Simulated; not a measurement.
# PS (doublet): correlated methods under varied settings, part 2 of 2

Gaussian basis; the settings change from run to run. Earlier steps stand in the parts before.

## 7. MRCISD+Q(relaxed)(11,6)/6-31G

Input file in.yaml:

```yaml
crystal:
  periodic: [false, false, false]
  atoms:
    - {symbol: P, position_ang: [0.000000, 0.000000, 0.000000]}
    - {symbol: S, position_ang: [0.000000, 0.000000, 2.137000]}
basis:
  gaussian: {orbitals: 6-31G}
magnetization: {spin_polarized: false, initial_magnetization: 1}
correlation: {method: fic_mrcisd_q_relaxed, electrons: outside_noble_gas, active_space: {window: {electrons: 11, orbitals: 6}, states: [{multiplicity: 2, weights: [1, 0.5, 1]}], root: 0}}
scf: {lower_state_search: full}
```

Started as:

```console
$ dft run in.yaml --threads 1 --pin off --events-out ev --progress --plain --max-ram 2393MiB
```

Standard output:

```text
Functional definition: HF
  name "HF"
  cite "Fock, Z. Phys. 61, 126 (1930) doi:10.1007/BF01340294"
  parent pbe
  exchange = exact_x
  correlation = 0
495 factors; integrals over basis functions are off by at most 3.0e-8 eV
mean field evaluation 1: about -20084.5537 eV, gradient 1.5e1 eV
mean field evaluation 2: about -20084.5573 eV, gradient 1.5e1 eV
mean field evaluation 4: about -20085.5925 eV, gradient 1.3e0 eV
mean field evaluation 8: about -20085.6716 eV, gradient 2.8e-1 eV
mean field evaluation 16: about -20077.1427 eV, gradient 1.8e1 eV
mean field evaluation 32: about -20085.6757 eV, gradient 5.4e-3 eV
mean field evaluation 64: about -20085.3051 eV, gradient 5.0e0 eV
mean field evaluation 96: about -20084.8161 eV, gradient 4.2e0 eV
mean field evaluation 128: about -20063.9578 eV, gradient 2.4e1 eV
mean field -20085.67567222 eV, -738.1349663940 hartree, gradient 2.6e-6 eV, S^2 0.750000; 8 other end points of the search recorded, 0 dependent functions left out
reference -20085.67567222 eV, -738.1349663940 hartree; 16, 15 occupied and 10, 11 virtual orbitals, 495 factors
state -20085.40110635 eV, -738.1248762844 hartree
state -20083.36459722 eV, -738.0500359545 hartree
state -20082.29915939 eV, -738.0108818364 hartree
contracted CI cycle   1: correlation 0.00000000 eV, 0.0000000000 hartree, residual 1.14e1 eV
contracted CI cycle   2: correlation -2.94494676 eV, -0.1082247974 hartree, residual 3.39e0 eV
contracted CI cycle   3: correlation -3.39813657 eV, -0.1248792154 hartree, residual 1.19e0 eV
contracted CI cycle   4: correlation -3.45471423 eV, -0.1269584063 hartree, residual 6.98e-1 eV
contracted CI cycle   5: correlation -3.47482945 eV, -0.1276976269 hartree, residual 2.90e-1 eV
contracted CI cycle   6: correlation -3.47827409 eV, -0.1278242153 hartree, residual 9.65e-2 eV
contracted CI cycle   7: correlation -3.47858976 eV, -0.1278358159 hartree, residual 2.78e-2 eV
contracted CI cycle   8: correlation -3.47861477 eV, -0.1278367349 hartree, residual 1.02e-2 eV
contracted CI cycle   9: correlation -3.47861898 eV, -0.1278368897 hartree, residual 5.67e-3 eV
contracted CI cycle  10: correlation -3.47862068 eV, -0.1278369522 hartree, residual 3.40e-3 eV
contracted CI cycle  11: correlation -3.47862134 eV, -0.1278369762 hartree, residual 1.70e-3 eV
contracted CI cycle  12: correlation -3.47862147 eV, -0.1278369811 hartree, residual 7.66e-4 eV
state -20085.40110635 eV, -738.1248762844 hartree; corrected -20089.45408054 eV, -738.2738203387 hartree
contracted CI cycle   1: correlation 0.00000000 eV, 0.0000000000 hartree, residual 9.81e0 eV
contracted CI cycle   2: correlation -2.21186714 eV, -0.0812846180 hartree, residual 2.43e0 eV
contracted CI cycle   3: correlation -2.41590340 eV, -0.0887828125 hartree, residual 7.78e-1 eV
contracted CI cycle   4: correlation -2.44129812 eV, -0.0897160513 hartree, residual 3.29e-1 eV
contracted CI cycle   5: correlation -2.45361721 eV, -0.0901687694 hartree, residual 4.39e-1 eV
contracted CI cycle   6: correlation -2.49180201 eV, -0.0915720350 hartree, residual 8.61e-1 eV
contracted CI cycle   7: correlation -2.38950818 eV, -0.0878128060 hartree, residual 1.29e0 eV
contracted CI cycle   8: correlation -2.44962989 eV, -0.0900222379 hartree, residual 5.26e-1 eV
contracted CI cycle   9: correlation -2.46310189 eV, -0.0905173250 hartree, residual 2.76e-1 eV
contracted CI cycle  10: correlation -2.46784181 eV, -0.0906915139 hartree, residual 1.77e-1 eV
contracted CI cycle  11: correlation -2.47146308 eV, -0.0908245931 hartree, residual 2.23e-1 eV
contracted CI cycle  12: correlation -2.43030327 eV, -0.0893119979 hartree, residual 1.55e0 eV
contracted CI cycle  13: correlation -2.46521036 eV, -0.0905948098 hartree, residual 2.13e-1 eV
contracted CI cycle  14: correlation -2.46775851 eV, -0.0906884524 hartree, residual 1.19e-1 eV
contracted CI cycle  15: correlation -2.46882445 eV, -0.0907276252 hartree, residual 8.96e-2 eV
contracted CI cycle  16: correlation -2.47033479 eV, -0.0907831292 hartree, residual 1.95e-1 eV
contracted CI cycle  17: correlation -2.46653975 eV, -0.0906436639 hartree, residual 1.95e-1 eV
contracted CI cycle  18: correlation -2.46787618 eV, -0.0906927768 hartree, residual 7.03e-2 eV
contracted CI cycle  19: correlation -2.46821284 eV, -0.0907051487 hartree, residual 5.39e-2 eV
contracted CI cycle  20: correlation -2.46850020 eV, -0.0907157091 hartree, residual 5.31e-2 eV
contracted CI cycle  21: correlation -2.46900400 eV, -0.0907342236 hartree, residual 1.01e-1 eV
contracted CI cycle  22: correlation -2.46784895 eV, -0.0906917760 hartree, residual 1.20e-1 eV
contracted CI cycle  23: correlation -2.46830351 eV, -0.0907084808 hartree, residual 3.84e-2 eV
contracted CI cycle  24: correlation -2.46838636 eV, -0.0907115257 hartree, residual 2.30e-2 eV
contracted CI cycle  25: correlation -2.46842725 eV, -0.0907130282 hartree, residual 1.90e-2 eV
contracted CI cycle  26: correlation -2.46850054 eV, -0.0907157218 hartree, residual 4.51e-2 eV
contracted CI cycle  27: correlation -2.46835558 eV, -0.0907103944 hartree, residual 3.11e-2 eV
contracted CI cycle  28: correlation -2.46839128 eV, -0.0907117065 hartree, residual 1.17e-2 eV
contracted CI cycle  29: correlation -2.46839980 eV, -0.0907120194 hartree, residual 7.44e-3 eV
contracted CI cycle  30: correlation -2.46840558 eV, -0.0907122319 hartree, residual 8.75e-3 eV
contracted CI cycle  31: correlation -2.46851427 eV, -0.0907162262 hartree, residual 1.41e-1 eV
contracted CI cycle  32: correlation -2.46839401 eV, -0.0907118069 hartree, residual 9.56e-3 eV
contracted CI cycle  33: correlation -2.46839851 eV, -0.0907119721 hartree, residual 5.32e-3 eV
contracted CI cycle  34: correlation -2.46840073 eV, -0.0907120539 hartree, residual 4.24e-3 eV
contracted CI cycle  35: correlation -2.46840230 eV, -0.0907121114 hartree, residual 3.81e-3 eV
contracted CI cycle  36: correlation -2.46840710 eV, -0.0907122877 hartree, residual 1.48e-2 eV
contracted CI cycle  37: correlation -2.46839984 eV, -0.0907120211 hartree, residual 4.67e-3 eV
contracted CI cycle  38: correlation -2.46840080 eV, -0.0907120564 hartree, residual 2.00e-3 eV
contracted CI cycle  39: correlation -2.46840110 eV, -0.0907120672 hartree, residual 1.36e-3 eV
contracted CI cycle  40: correlation -2.46840128 eV, -0.0907120737 hartree, residual 1.41e-3 eV
contracted CI cycle  41: correlation -2.46839899 eV, -0.0907119897 hartree, residual 1.67e-2 eV
contracted CI cycle  42: correlation -2.46840096 eV, -0.0907120621 hartree, residual 1.16e-3 eV
contracted CI cycle  43: correlation -2.46840103 eV, -0.0907120648 hartree, residual 7.12e-4 eV
contracted CI cycle  44: correlation -2.46840107 eV, -0.0907120662 hartree, residual 5.59e-4 eV
contracted CI cycle  45: correlation -2.46840111 eV, -0.0907120678 hartree, residual 8.86e-4 eV
contracted CI cycle  46: correlation -2.46840094 eV, -0.0907120612 hartree, residual 1.99e-3 eV
contracted CI cycle  47: correlation -2.46840104 eV, -0.0907120650 hartree, residual 5.99e-4 eV
contracted CI cycle  48: correlation -2.46840106 eV, -0.0907120658 hartree, residual 3.97e-4 eV
contracted CI cycle  49: correlation -2.46840107 eV, -0.0907120662 hartree, residual 2.46e-4 eV
contracted CI cycle  50: correlation -2.46840108 eV, -0.0907120664 hartree, residual 3.27e-4 eV
contracted CI cycle  51: correlation -2.46840105 eV, -0.0907120653 hartree, residual 9.88e-4 eV
contracted CI cycle  52: correlation -2.46840107 eV, -0.0907120660 hartree, residual 1.94e-4 eV
contracted CI cycle  53: correlation -2.46840107 eV, -0.0907120661 hartree, residual 1.17e-4 eV
contracted CI cycle  54: correlation -2.46840107 eV, -0.0907120661 hartree, residual 8.32e-5 eV
contracted CI cycle  55: correlation -2.46840107 eV, -0.0907120662 hartree, residual 1.98e-4 eV
contracted CI cycle  56: correlation -2.46840107 eV, -0.0907120661 hartree, residual 1.66e-4 eV
contracted CI cycle  57: correlation -2.46840107 eV, -0.0907120661 hartree, residual 6.24e-5 eV
state -20083.36459722 eV, -738.0500359545 hartree; corrected -20086.12527048 eV, -738.1514888255 hartree
contracted CI cycle   1: correlation 0.00000000 eV, 0.0000000000 hartree, residual 1.01e1 eV
contracted CI cycle   2: correlation -2.43771604 eV, -0.0895844122 hartree, residual 2.93e0 eV
contracted CI cycle   3: correlation -2.74045603 eV, -0.1007099017 hartree, residual 1.10e0 eV
contracted CI cycle   4: correlation -2.79249210 eV, -0.1026221918 hartree, residual 5.63e-1 eV
contracted CI cycle   5: correlation -2.80579368 eV, -0.1031110159 hartree, residual 3.00e-1 eV
contracted CI cycle   6: correlation -2.81010728 eV, -0.1032695379 hartree, residual 1.60e-1 eV
contracted CI cycle   7: correlation -2.81181078 eV, -0.1033321403 hartree, residual 1.20e-1 eV
contracted CI cycle   8: correlation -2.81335643 eV, -0.1033889419 hartree, residual 1.11e-1 eV
contracted CI cycle   9: correlation -2.81393889 eV, -0.1034103469 hartree, residual 4.30e-2 eV
contracted CI cycle  10: correlation -2.81400595 eV, -0.1034128113 hartree, residual 1.50e-2 eV
contracted CI cycle  11: correlation -2.81401337 eV, -0.1034130838 hartree, residual 6.37e-3 eV
contracted CI cycle  12: correlation -2.81401489 eV, -0.1034131397 hartree, residual 2.51e-3 eV
contracted CI cycle  13: correlation -2.81401517 eV, -0.1034131501 hartree, residual 9.93e-4 eV
state -20082.29915939 eV, -738.0108818364 hartree; corrected -20085.47665319 eV, -738.1276525798 hartree
Total energy: -20089.45408054 eV, -738.2738203387 hartree
```

It took 2 s on 1 thread of Arm Neoverse V2, shared host.

From the report: 2 determinants; active occupations (of the averaged states) 2.00, 2.00, 2.00, 1.80, 1.60, 1.60.

## 8. The runs in one table

Where basis and cores are those of an earlier FCI/6-31G run (-20089.5722 eV), and the state is the same kind, the miss against it is given. † marks a result that the program doubts.

```
                                                        level         correlated  functions  energy (eV)  from FCI (meV)    time
                                          MRCISD+Q(5,5)/6-31G  outside noble gas         26  -20089.5063            65.9   1.4 s
                                           CCSD on UHF/6-31G*            valence         38  -20093.7475                     5 s
                                             CASCI(5,5)/6-31G                            26  -20086.8140          2758.2  0.48 s
NEVPT2(5,7)/6-31G (lowest root of an average, relativity set)  outside noble gas         26  -20135.3119                     7 s
                                      BCCD on ROHF/def2-SVP †            valence         36  -20088.5282                   5.5 s
    MRCISD+Q(relaxed)(11,6)/6-31G (lowest root of an average)  outside noble gas         26  -20089.4541                     2 s
```

## 9. Summary of results

The summary covers parts 1 to 2.

```
quantity                                                               value
    runs                                                                   6
quickest                                            CASCI(5,5)/6-31G, 0.48 s
 slowest  NEVPT2(5,7)/6-31G (lowest root of an average, relativity set), 7 s
```

**Reading.** Total energies in different bases, with other cores or another treatment of relativity can't be set against each other. NEVPT2(5,7)/6-31G (lowest root of an average, relativity set) took 15 times as long as CASCI(5,5)/6-31G; the jobs differ in more than the method. Hartree-Fock, CASSCF and CASCI lack dynamic correlation by design.
